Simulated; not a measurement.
**GaCl2H (GaHCl2): a spread of methods and bases**

Aim: run GaCl2H (GaHCl2) under a spread of inputs, and see what each costs and gives.

Computed with an electronic-structure code, Gaussian basis. Level: the settings change from run to run.

## 1. The relaxed structure

An earlier PBE-D4 in a triple-zeta def2 set relaxation fixed the geometry.

4 atoms, charge 0, spin multiplicity 1.

Atoms are counted from 1 here; the program's logs count them from 0.

Bond lengths: Ga1–Cl2 2.145 Å, Ga1–Cl3 2.145 Å, Ga1–H4 1.555 Å. Angles: Cl2–Ga1–Cl3 115.0°, Cl2–Ga1–H4 122.5°, Cl3–Ga1–H4 122.5°.

## 2. B2PLYP/def2-mTZVPP

Set apart from the defaults: multiplicity 3, atoms shaken by 0.08 Å.

The input, in.yaml:

```yaml
crystal:
  periodic: [false, false, false]
  atoms:
    - {symbol: Ga, position_ang: [-0.071578, -0.201798, 0.055209]}
    - {symbol: Cl, position_ang: [2.082034, -0.203381, -0.031045]}
    - {symbol: Cl, position_ang: [-0.897938, 1.730968, -0.028770]}
    - {symbol: H, position_ang: [-1.007768, -1.526716, -0.024798]}
basis:
  gaussian: {orbitals: def2-mTZVPP}
magnetization: {spin_polarized: true, initial_magnetization: 2}
hamiltonian: {xc: {name: B2PLYP}}
scf: {omitted_lower_state_checks: [starts]}
output: {forces: true}
```

Started as:

```sh
$ dft run in.yaml --threads 4 --pin off --events-out ev --progress --plain --max-ram 3916MiB
```

Standard output (excerpt; [...] marks lines left out):

```text
Functional definition: B2PLYP
  name "B2PLYP"
  cite "Grimme, J. Chem. Phys. 124, 034108 (2006) doi:10.1063/1.2148954"
  cite "Becke, Phys. Rev. A 38, 3098 (1988) doi:10.1103/PhysRevA.38.3098"
  cite "Lee, Yang & Parr, Phys. Rev. B 37, 785 (1988) doi:10.1103/PhysRevB.37.785"
[...]
861 factors; integrals over basis functions are off by at most 1.4e-3 eV
[...]
mean field -77414.73546570 eV, -2844.9390547721 hartree, gradient 6.9e-6 eV, S^2 2.026051; 0 other end points of the search recorded, 0 dependent functions left out
19 core orbitals not correlated: weight in the atoms' cores, before any rotation towards them, 1.000 or more for the frozen orbitals, at most 0.000 for the correlated occupied ones
reference -77414.73561713 eV, -2844.9390603371 hartree; 15, 13 occupied and 61, 63 virtual orbitals, 861 factors
second order -17.20256680 eV of doubles, -0.00000000 eV of singles
[...]
Total energy: -77419.38031017 eV, -2845.1097496579 hartree
Atom 0 at    -0.071578    -0.201798     0.055209 Å, force     0.403611    -0.497673     3.271357 eV/Å
Atom 1 at     2.082034    -0.203381    -0.031045 Å, force     1.209565    -0.464088    -0.947589 eV/Å
Atom 2 at    -0.897938     1.730968    -0.028770 Å, force    -1.186856     1.537508    -0.958756 eV/Å
Atom 3 at    -1.007768    -1.526716    -0.024798 Å, force    -0.426319    -0.575748    -1.365012 eV/Å
Dipole moment:    -0.161181    -0.221952    -0.320165 e Å
Checks for a lower state left out: starts
```

It took 7 s on 4 threads of Arm Neoverse V1, shared host.

Largest force 3.334 eV/Å, dipole 2.03 D, ⟨S²⟩ 2.026.

## 3. wB97/x2c-TZVPPall

Set apart from the defaults: multiplicity 3, atoms shaken by 0.03 Å.

The input, in.yaml:

```yaml
crystal:
  periodic: [false, false, false]
  atoms:
    - {symbol: Ga, position_ang: [-0.110398, -0.204772, 0.011465]}
    - {symbol: Cl, position_ang: [2.063590, -0.060141, 0.011884]}
    - {symbol: Cl, position_ang: [-1.076909, 1.780976, 0.031096]}
    - {symbol: H, position_ang: [-0.884293, -1.527442, 0.029570]}
basis:
  gaussian: {orbitals: x2c-TZVPPall}
magnetization: {spin_polarized: true, initial_magnetization: 2}
hamiltonian: {xc: {name: wB97}}
scf: {omitted_lower_state_checks: [starts]}
output: {forces: true}
```

The command is unchanged.

Standard output (excerpt; [...] marks lines left out):

```text
Functional definition: wB97
  name "wB97"
  cite "Chai & Head-Gordon, J. Chem. Phys. 128, 084106 (2008) doi:10.1063/1.2834918"
  cite "Becke, J. Chem. Phys. 107, 8554 (1997) doi:10.1063/1.475007"
[...]
  # The coefficients of nought are those of the uniform gas.
[...]
      + integral(e_c_pw_opposite_spin*poly(b97_u_opposite, 1, cos1, cos2, cos3, cos4))
[...]
1015 factors; their error is unknown
232 factors; integrals over basis functions are off by at most 6.4e-5 eV
[...]
mean field -78036.78506551 eV, -2867.7989559249 hartree, gradient 4.6e-6 eV, S^2 2.010128; 0 other end points of the search recorded, 0 dependent functions left out
[...]
reference -78036.78506057 eV, -2867.7989557431 hartree; 34, 32 occupied and 112, 114 virtual orbitals, 1015 factors
Total energy: -78036.78506057 eV, -2867.7989557431 hartree
Relativity: scalar
Atom 0 at    -0.110398    -0.204772     0.011465 Å, force     1.353677    -2.030057    -3.233764 eV/Å
Atom 1 at     2.063590    -0.060141     0.011884 Å, force     0.150919     0.137613     0.898348 eV/Å
Atom 2 at    -1.076909     1.780976     0.031096 Å, force    -1.094865     2.310171     0.905841 eV/Å
Atom 3 at    -0.884293    -1.527442     0.029570 Å, force    -0.409731    -0.417728     1.429574 eV/Å
Dipole moment:    -0.641033     0.470514     0.308545 e Å
Checks for a lower state left out: starts
```

It took 17 s on 4 threads of Arm Neoverse V1, shared host.

Largest force 4.051 eV/Å, dipole 4.10 D, ⟨S²⟩ 2.010.

## 4. PBE0/def2-mTZVPP

Options: charge +1, multiplicity 2, D4 dispersion, the search for lower states set to off.

The input, in.yaml:

```yaml
crystal:
  periodic: [false, false, false]
  atoms:
    - {symbol: Ga, position_ang: [-0.096079, -0.161063, 0.000235]}
    - {symbol: Cl, position_ang: [2.047510, -0.097734, 0.013417]}
    - {symbol: Cl, position_ang: [-1.058813, 1.755195, -0.015808]}
    - {symbol: H, position_ang: [-0.892628, -1.496399, 0.002166]}
basis:
  gaussian: {orbitals: def2-mTZVPP}
total_charge: 1
magnetization: {spin_polarized: true, initial_magnetization: 1}
hamiltonian: {xc: {name: PBE0}, dispersion: d4}
scf: {lower_state_search: off}
output: {forces: true}
```

Launched as before.

Standard output (excerpt; [...] marks lines left out):

```text
Functional definition: PBE0
  name "PBE0"
  cite "Adamo & Barone, J. Chem. Phys. 110, 6158 (1999) doi:10.1063/1.478522"
  cite "Perdew, Burke & Ernzerhof, Phys. Rev. Lett. 77, 3865 (1996) doi:10.1103/PhysRevLett.77.3865"
  parent pbe
[...]
860 factors; integrals over basis functions are off by at most 1.9e-3 eV
[...]
mean field -77416.60177612 eV, -2845.0076404152 hartree, gradient 1.9e-6 eV, S^2 0.758819; 0 other end points of the search recorded, 0 dependent functions left out
[...]
reference -77416.60180227 eV, -2845.0076413760 hartree; 33, 32 occupied and 62, 63 virtual orbitals, 860 factors
Total energy: -77416.67879900 eV, -2845.0104709538 hartree
Atom 0 at    -0.096079    -0.161063     0.000235 Å, force     0.346798     0.581373    -0.000840 eV/Å
Atom 1 at     2.047510    -0.097734     0.013417 Å, force    -0.025578    -0.267313     0.001230 eV/Å
Atom 2 at    -1.058813     1.755195    -0.015808 Å, force    -0.223065    -0.149512    -0.000628 eV/Å
Atom 3 at    -0.892628    -1.496399     0.002166 Å, force    -0.098155    -0.164548     0.000238 eV/Å
Dipole moment:    -0.177577    -0.297691     0.000430 e Å
Checks for a lower state left out: stability, starts, cluster_reference, orbital_swaps, neighbouring_geometries, increment
```

It took 1.4 s on 4 threads of Arm Neoverse V1, shared host.

Largest force 0.677 eV/Å, ⟨S²⟩ 0.759.

## 5. RPBE/def2-SVP

This run has D3(BJ) with three-body dispersion, high accuracy.

The input, in.yaml:

```yaml
crystal:
  periodic: [false, false, false]
  atoms:
    - {symbol: Ga, position_ang: [-0.096079, -0.161063, 0.000235]}
    - {symbol: Cl, position_ang: [2.047510, -0.097734, 0.013417]}
    - {symbol: Cl, position_ang: [-1.058813, 1.755195, -0.015808]}
    - {symbol: H, position_ang: [-0.892628, -1.496399, 0.002166]}
basis:
  gaussian: {orbitals: def2-SVP}
hamiltonian: {xc: {name: RPBE}, dispersion: d3bjatm}
accuracy: high
scf: {omitted_lower_state_checks: [starts]}
output: {forces: true}
```

The command is unchanged.

Standard output (excerpt; [...] marks lines left out):

```text
Functional definition: RPBE
  name "RPBE"
  cite "Hammer, Hansen & Nørskov, Phys. Rev. B 59, 7413 (1999) doi:10.1103/PhysRevB.59.7413"
  cite "Perdew, Burke & Ernzerhof, Phys. Rev. Lett. 77, 3865 (1996) doi:10.1103/PhysRevLett.77.3865"
[...]
1345 factors; integrals over basis functions are off by at most 4.4e-9 eV
[...]
mean field -77423.07026868 eV, -2845.2453531322 hartree, gradient 8.9e-8 eV, S^2 0.000000; 0 other end points of the search recorded, 0 dependent functions left out
[...]
reference -77423.07027182 eV, -2845.2453532473 hartree; 33, 33 occupied and 40, 40 virtual orbitals, 1345 factors
Total energy: -77423.81652397 eV, -2845.2727775080 hartree
Atom 0 at    -0.096079    -0.161063     0.000235 Å, force    -0.065482    -0.109774     0.000159 eV/Å
Atom 1 at     2.047510    -0.097734     0.013417 Å, force     0.222499     0.007426     0.001364 eV/Å
Atom 2 at    -1.058813     1.755195    -0.015808 Å, force    -0.099179     0.199307    -0.001663 eV/Å
Atom 3 at    -0.892628    -1.496399     0.002166 Å, force    -0.057837    -0.096959     0.000140 eV/Å
Dipole moment:    -0.164676    -0.276064     0.000399 e Å
Checks for a lower state left out: starts
```

Run time: 1.6 s. Hardware: 4 threads of Arm Neoverse V1, shared host.

Largest force 0.223 eV/Å, dipole 1.54 D.

## 6. All runs side by side

```csv
level,charge,multiplicity,geometry,functions,energy (eV),time
B2PLYP/def2-mTZVPP,0,3,shaken,95,-77419.380,7 s
wB97/x2c-TZVPPall,0,3,shaken,146,-78036.785,17 s
PBE0/def2-mTZVPP,1,2,relaxed,95,-77416.679,1.4 s
RPBE/def2-SVP,0,1,relaxed,73,-77423.817,1.6 s
```

## 7. What came out

| quantity | value |
| --- | --- |
| runs | 4 |
| quickest | PBE0/def2-mTZVPP, 1.4 s |
| slowest | wB97/x2c-TZVPPall, 17 s |

In words: The runs differ in state or geometry as well as level, so their energies can't be set against each other. Run time spans a factor of 12, from PBE0/def2-mTZVPP to wB97/x2c-TZVPPall. The jobs differ in tasks and options as well as level. At the PBE-D4/def2-TZVP geometry and in the same state, the sound runs without point charges leave forces up to 0.22 eV/Å (RPBE/def2-SVP).
